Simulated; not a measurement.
**CHPSi (triplet): correlated methods under varied settings**

Aim: run CHPSi (triplet) at one geometry under a spread of methods and options, and see what each costs and gives.

The runs use an electronic-structure code, Gaussian basis; the settings change from run to run.

26 further runs of the same task are left out: 9 that didn't finish, 17 set aside as unsound or not needed.

**1. What is computed**

The geometry is a PBE0/def2-TZVP stationary point (not a proven minimum).

4 atoms, charge 0, spin multiplicity 3.

Atoms are counted from 1 here; the program's logs count them from 0.

Bond lengths: C1–P2 1.665 Å, C1–Si3 1.735 Å, P2–H4 1.429 Å. Angles: P2–C1–Si3 173.1°, C1–P2–H4 97.1°.

**2. CASSCF(2,4)/6-31G**

The input, in.yaml:

```yaml
crystal:
  periodic: [false, false, false]
  atoms:
    - {symbol: C, position_ang: [0.000000, -0.067716, -0.064015]}
    - {symbol: P, position_ang: [0.000000, 0.084627, 1.593591]}
    - {symbol: Si, position_ang: [0.000000, -0.017314, -1.798234]}
    - {symbol: H, position_ang: [0.000000, -1.311212, 1.898587]}
basis:
  gaussian: {orbitals: 6-31G}
magnetization: {spin_polarized: false, initial_magnetization: 2}
correlation: {active_space: {window: {electrons: 2, orbitals: 4}}}
scf: {lower_state_search: light}
```

Started as:

```
> dft run in.yaml --threads 1 --pin off --events-out ev --progress --plain --max-ram 2393MiB
```

Log:

```text
Functional definition: HF
  name "HF"
  cite "Fock, Z. Phys. 61, 126 (1930) doi:10.1007/BF01340294"
  parent pbe
  exchange = exact_x
  correlation = 0
439 factors; integrals over basis functions are off by at most 2.5e-4 eV
mean field evaluation 1: about -18172.4682 eV, gradient 1.4e1 eV
mean field evaluation 2: about -18172.4739 eV, gradient 1.4e1 eV
mean field evaluation 4: about -18173.5282 eV, gradient 2.4e0 eV
mean field evaluation 8: about -18173.6437 eV, gradient 1.6e-1 eV
mean field evaluation 16: about -18169.8430 eV, gradient 1.6e1 eV
mean field evaluation 32: about -18172.6449 eV, gradient 4.7e0 eV
mean field evaluation 64: about -18172.2135 eV, gradient 1.2e-1 eV
mean field -18173.64428035 eV, -667.8691087644 hartree, gradient 2.7e-6 eV, S^2 2.000000; 9 other end points of the search recorded, 0 dependent functions left out
reference -18173.64428035 eV, -667.8691087644 hartree; 19, 17 occupied and 18, 20 virtual orbitals, 439 factors
state -18173.80963651 eV, -667.8751854912 hartree
Total energy: -18173.80963651 eV, -667.8751854912 hartree
```

Run time: 5.5 s. Hardware: 1 thread of Intel Xeon at 2.50GHz, shared host.

From the report: 16 determinants; active occupations 0.98, 0.98, 0.02, 0.02.

**3. BCCD on UHF/def2-SVP**

The input, in.yaml:

```yaml
crystal:
  periodic: [false, false, false]
  atoms:
    - {symbol: C, position_ang: [0.000000, -0.067716, -0.064015]}
    - {symbol: P, position_ang: [0.000000, 0.084627, 1.593591]}
    - {symbol: Si, position_ang: [0.000000, -0.017314, -1.798234]}
    - {symbol: H, position_ang: [0.000000, -1.311212, 1.898587]}
basis:
  gaussian: {orbitals: def2-SVP}
magnetization: {spin_polarized: true, initial_magnetization: 2}
correlation: {method: bccd, electrons: valence}
scf: {omitted_lower_state_checks: [cluster_reference]}
output: {forces: true}
```

Same command.

Log (excerpt; [...] marks lines left out):

```text
Functional definition: HF
  name "HF"
  cite "Fock, Z. Phys. 61, 126 (1930) doi:10.1007/BF01340294"
  parent pbe
[...]
522 factors; integrals over basis functions are off by at most 1.2e-3 eV
[...]
mean field -18170.78030312 eV, -667.7638595423 hartree, gradient 1.2e-6 eV, S^2 2.181812; 12 other end points of the search recorded, 0 dependent functions left out
11 core orbitals not correlated: weight in the atoms' cores, before any rotation towards them, 1.000 or more for the frozen orbitals, at most 0.000 for the correlated occupied ones
reference -18170.78030312 eV, -667.7638595423 hartree; 8, 6 occupied and 36, 38 virtual orbitals, 522 factors
second order -7.34968362 eV of doubles, -0.00000000 eV of singles
cycle   1  -8.10331972 eV  change   -7.5e-1 eV  update   1.2e-1
[...]
cycle  23  -8.62505313 eV  change   -2.1e-7 eV  update   4.1e-7
[...]
Total energy: -18179.40535625 eV, -668.0808243987 hartree
Atom 0 at     0.000000    -0.067716    -0.064015 Å, force     0.000000    -0.062726    -0.287206 eV/Å
Atom 1 at     0.000000     0.084627     1.593591 Å, force     0.000000     0.073055     0.707092 eV/Å
Atom 2 at     0.000000    -0.017314    -1.798234 Å, force     0.000000     0.005923    -0.425780 eV/Å
Atom 3 at     0.000000    -1.311212     1.898587 Å, force     0.000000    -0.016251     0.005895 eV/Å
Dipole moment:    -0.000000    -0.110224     0.011034 e Å
Checks for a lower state left out: cluster_reference
```

It took 29 s on 1 thread of Intel Xeon at 2.50GHz, shared host.

From the report: ⟨S²⟩ of the determinant 2.182 (pure triplet: 2.00); correlation -8.6251 eV; largest double amplitude 0.09.

**4. CCSDT(Q)/B on ROHF/STO-3G**

The input, in.yaml:

```yaml
crystal:
  periodic: [false, false, false]
  atoms:
    - {symbol: C, position_ang: [0.000000, -0.067716, -0.064015]}
    - {symbol: P, position_ang: [0.000000, 0.084627, 1.593591]}
    - {symbol: Si, position_ang: [0.000000, -0.017314, -1.798234]}
    - {symbol: H, position_ang: [0.000000, -1.311212, 1.898587]}
basis:
  gaussian: {orbitals: STO-3G}
magnetization: {spin_polarized: false, initial_magnetization: 2}
correlation: {method: ccsdt_q_b, electrons: valence}
scf: {lower_state_search: full}
```

Launched as before.

Log (excerpt; [...] marks lines left out):

```text
Functional definition: HF
  name "HF"
  cite "Fock, Z. Phys. 61, 126 (1930) doi:10.1007/BF01340294"
  parent pbe
[...]
421 factors; integrals over basis functions are off by at most 2.7e-8 eV
[...]
mean field -17967.87776418 eV, -660.3073287685 hartree, gradient 2.4e-6 eV, S^2 2.000000; 19 other end points of the search recorded, 0 dependent functions left out
[...]
determinant -17967.87776418 eV, -660.3073287685 hartree, with singles and doubles -17972.49572555 eV, -660.4770357189 hartree
determinant -17966.64466749 eV, -660.2620133011 hartree, with singles and doubles -17970.89546979 eV, -660.4182274043 hartree
determinant -17966.35789325 eV, -660.2514745422 hartree, with singles and doubles -17970.64116479 eV, -660.4088818678 hartree
11 core orbitals not correlated: weight in the atoms' cores, before any rotation towards them, 1.000 or more for the frozen orbitals, at most 0.000 for the correlated occupied ones
reference -17967.87776418 eV, -660.3073287685 hartree; 8, 6 occupied and 5, 7 virtual orbitals, 421 factors
second order -3.51191333 eV of doubles, -0.08658519 eV of singles
cycle   1  -4.05063716 eV  change   -4.5e-1 eV  update   1.2e-1
[...]
cycle  26  -4.78128418 eV  change   -1.1e-6 eV  update   5.9e-7
perturbative correction -0.02168385 eV, -0.0007968668 hartree
Total energy: -17972.68073220 eV, -660.4838345880 hartree
```

Run time: 24 s. Hardware: 1 thread of Intel Xeon at 2.50GHz, shared host.

From the report: correlation -4.8030 eV; T1 0.047; largest double amplitude 0.20.

**5. CCSD(T) on UHF/STO-3G**

in.yaml, as its differences from that of step 4:

```diff
@@ -9,4 +9,4 @@
   gaussian: {orbitals: STO-3G}
-magnetization: {spin_polarized: false, initial_magnetization: 2}
-correlation: {method: ccsdt_q_b, electrons: valence}
-scf: {lower_state_search: full}
+magnetization: {spin_polarized: true, initial_magnetization: 2}
+correlation: {method: ccsd_t, electrons: outside_noble_gas}
+scf: {omitted_lower_state_checks: [cluster_reference]}
```

Same command.

Log (excerpt; [...] marks lines left out):

```text
Functional definition: HF
  name "HF"
  cite "Fock, Z. Phys. 61, 126 (1930) doi:10.1007/BF01340294"
  parent pbe
[...]
268 factors; integrals over basis functions are off by at most 2.2e-5 eV
[...]
mean field -17968.43229568 eV, -660.3277074255 hartree, gradient 3.0e-6 eV, S^2 2.272366; 12 other end points of the search recorded, 0 dependent functions left out
11 core orbitals not correlated: weight in the atoms' cores, before any rotation towards them, 1.000 or more for the frozen orbitals, at most 0.000 for the correlated occupied ones
reference -17968.43229568 eV, -660.3277074255 hartree; 8, 6 occupied and 5, 7 virtual orbitals, 268 factors
second order -2.72953225 eV of doubles, -0.00000000 eV of singles
cycle   1  -3.20304467 eV  change   -4.7e-1 eV  update   1.1e-1
[...]
cycle  17  -4.09571018 eV  change   -5.4e-6 eV  update   1.4e-5
perturbative correction -0.09551935 eV, -0.0035102713 hartree
Total energy: -17972.62352520 eV, -660.4817322695 hartree
Checks for a lower state left out: cluster_reference
```

It took 3.9 s on 1 thread of Intel Xeon at 2.50GHz, shared host.

From the report: ⟨S²⟩ of the determinant 2.272 (pure triplet: 2.00); correlation -4.1912 eV; T1 0.057; largest double amplitude 0.17.

**6. BCCD/cc-pVDZ**

The input, in.yaml:

```yaml
crystal:
  periodic: [false, false, false]
  atoms:
    - {symbol: C, position_ang: [0.000000, -0.067716, -0.064015]}
    - {symbol: P, position_ang: [0.000000, 0.084627, 1.593591]}
    - {symbol: Si, position_ang: [0.000000, -0.017314, -1.798234]}
    - {symbol: H, position_ang: [0.000000, -1.311212, 1.898587]}
basis:
  gaussian: {orbitals: cc-pVDZ}
magnetization: {spin_polarized: false, initial_magnetization: 2}
hamiltonian: {xc: {name: B3LYP}}
correlation: {method: bccd, electrons: valence}
accuracy: high
scf: {lower_state_search: off}
output: {forces: true}
```

The command is unchanged.

Log (excerpt; [...] marks lines left out):

```text
Functional definition: B3LYP
  name "B3LYP"
  cite "Stephens, Devlin, Chabalowski & Frisch, J. Phys. Chem. 98, 11623 (1994) doi:10.1021/j100096a001"
  cite "Becke, Phys. Rev. A 38, 3098 (1988) doi:10.1103/PhysRevA.38.3098"
  cite "Lee, Yang & Parr, Phys. Rev. B 37, 785 (1988) doi:10.1103/PhysRevB.37.785"
  cite "Vosko, Wilk & Nusair, Can. J. Phys. 58, 1200 (1980) doi:10.1139/p80-159"
[...]
1152 factors; integrals over basis functions are off by at most 3.9e-9 eV
[...]
mean field -18216.47269854 eV, -669.4430241028 hartree, gradient 4.8e-8 eV, S^2 2.000000; 0 other end points of the search recorded, 0 dependent functions left out
11 core orbitals not correlated: weight in the atoms' cores, before any rotation towards them, 1.000 or more for the frozen orbitals, at most 0.000 for the correlated occupied ones
reference -18176.16658776 eV, -667.9618018520 hartree; 8, 6 occupied and 36, 38 virtual orbitals, 1152 factors
second order -8.78278920 eV of doubles, -0.44403419 eV of singles
cycle   1  -9.17253355 eV  change    4.8e-2 eV  update   1.2e-1
[...]
cycle  35  -9.65478855 eV  change   2.7e-10 eV  update   1.4e-9
[...]
Total energy: -18185.82137631 eV, -668.3166087868 hartree
Atom 0 at     0.000000    -0.067716    -0.064015 Å, force    -0.000000    -0.124284    -0.330436 eV/Å
Atom 1 at     0.000000     0.084627     1.593591 Å, force     0.000000     0.292803     1.159386 eV/Å
Atom 2 at     0.000000    -0.017314    -1.798234 Å, force    -0.000000     0.020862    -0.873272 eV/Å
Atom 3 at     0.000000    -1.311212     1.898587 Å, force     0.000000    -0.189381     0.044323 eV/Å
Dipole moment:    -0.000000    -0.106594     0.010998 e Å
Checks for a lower state left out: starts, cluster_reference, orbital_swaps, neighbouring_geometries, increment
```

Run time: 75 s. Hardware: 1 thread of Intel Xeon at 2.50GHz, shared host; peak memory 0.43 GiB.

From the report: correlation -9.6548 eV; largest double amplitude 0.09.

**7. The runs in one table**

Where basis and cores are those of an earlier RCCSDT(Q)/cc-pVDZ run (-18186.5110 eV), and the state is the same kind, the miss against it is given.

```
                           level         correlated  functions  energy (eV)  from RCCSDT(Q) (meV)   time
               CASSCF(2,4)/6-31G                            37  -18173.8096                        5.5 s
            BCCD on UHF/def2-SVP            valence         55  -18179.4054                         29 s
       CCSDT(Q)/B on ROHF/STO-3G            valence         24  -17972.6807                         24 s
           CCSD(T) on UHF/STO-3G  outside noble gas         24  -17972.6235                        3.9 s
BCCD/cc-pVDZ (on B3LYP orbitals)            valence         55  -18185.8214                 689.7   75 s
```

**8. Outcome**

| quantity | value |
| --- | --- |
| runs | 5 |
| quickest | CCSD(T) on UHF/STO-3G, 3.9 s |
| slowest | BCCD/cc-pVDZ (on B3LYP orbitals), 75 s |

**Reading.** Total energies in different bases, with other cores or another treatment of relativity can't be set against each other. BCCD/cc-pVDZ (on B3LYP orbitals) took 19 times as long as CCSD(T) on UHF/STO-3G; the jobs differ in more than the method. Cores frozen from Kohn-Sham orbitals shift the total energy.
